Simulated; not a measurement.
In PBE in a plane-wave PAW code, InAs in the zinc blende structure (F-43m) relaxes to a = 6.186 Å. In has 4 nearest neighbours from 2.68 Å (tetrahedral); As has 4 nearest neighbours from 2.68 Å (tetrahedral). Against the elements it lies at -0.24 eV/atom, with no fitted shifts.

Electronic character: no gap, with almost no states at the Fermi level (zero-gap or semimetallic).

Measured, for comparison: gap (eV) 0.44 [E0, Γ; static lattice; as given in arXiv:2302.06325] against 0.00 (no spin–orbit coupling); a (Å) 6.047 [static lattice; 0 K; as given in Daniel Mejia-Rodriguez, S. B. Trickey, Physical review. B. (2018), arXiv:1807.09216] against 6.186; ΔH_f (eV/atom) -0.31 [room temperature; 298 K; as given in Yubo Zhang, Daniil A. Kitchaev, Julia Yang et al., npj Computational Materials (2018), doi:10.1038/s41524-018-0065-z] against -0.24. The calculation is for a static lattice.

Symmetry was held in the PBE relaxation. The references are the lowest solids computed at this level, not always the standard phases. Scalar-relativistic: spin–orbit coupling is off unless named, which matters more the heavier the elements.

Potentials: the later of the program's two PAW sets.
